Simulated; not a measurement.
CaB6:
```yaml
crystal:
  lattice:
    - [4.14802, 0.00000, 0.00000]
    - [0.00000, 4.14802, 0.00000]
    - [0.00000, 0.00000, 4.14802]
  atoms:
    - { symbol: Ca, position: [0.50000, 0.50000, 0.50000] }
    - { symbol: B, position: [0.00000, 0.00000, 0.29816] }
    - { symbol: B, position: [0.00000, 0.00000, 0.70184] }
    - { symbol: B, position: [0.29816, 0.00000, 0.00000] }
    - { symbol: B, position: [0.70184, 0.00000, 0.00000] }
    - { symbol: B, position: [0.00000, 0.29816, 0.00000] }
    - { symbol: B, position: [0.00000, 0.70184, 0.00000] }
```

Relaxed with PBE. PBE (plane waves, PAW) gives no gap.

**Question.** What gap does HSE06 give on the same cell (PAW)?

**Answer.** 0.38 eV. The hybrid was solved on a coarser mesh and at special points; the gap given is the minimum over both. On such a mesh it can open a false gap in a semimetal.

```json
[
 {"k": "Γ", "v1 PBE": "-0.36", "c1 PBE": "2.79", "v1 HSE06": "?", "c1 HSE06": "?"},
 {"k": "R", "v1 PBE": "-1.12", "c1 PBE": "4.21", "v1 HSE06": "?", "c1 HSE06": "?"},
 {"k": "M", "v1 PBE": "-1.51", "c1 PBE": "3.04", "v1 HSE06": "?", "c1 HSE06": "?"},
 {"k": "X", "v1 PBE": "-0.11", "c1 PBE": "0.03", "v1 HSE06": "0.00", "c1 HSE06": "0.38"}
]
```

**Question.** Top valence (v1) and lowest conduction level (c1) in eV from each method's valence maximum (which need not be a listed point): supply the withheld HSE06 values.

**Answer.** 
- R, v1 HSE06: -1.45
- R, c1 HSE06: 4.82
- M, v1 HSE06: -1.89
- M, c1 HSE06: 3.66
- Γ, v1 HSE06: -0.40
- Γ, c1 HSE06: 3.48

Cost on shared cores: the PBE run (SCF on a 10×10×10 mesh, then bands and DOS) roughly 22 core-seconds, the HSE06 run (SCF on 4×4×4, then a few points) about 50 core-seconds (a rough figure); the tasks are unlike.

Space group Pm-3m. The PBE relaxation kept the symmetry of its start. The measured gap is 1.00 eV (temperature not stated; as given in Zhigang Wu, D. J. Singh, R. E. Cohen, Physical Review B (2004), arXiv:cond-mat/0401246), which this level misses.

Potentials: the later of the program's two PAW sets.
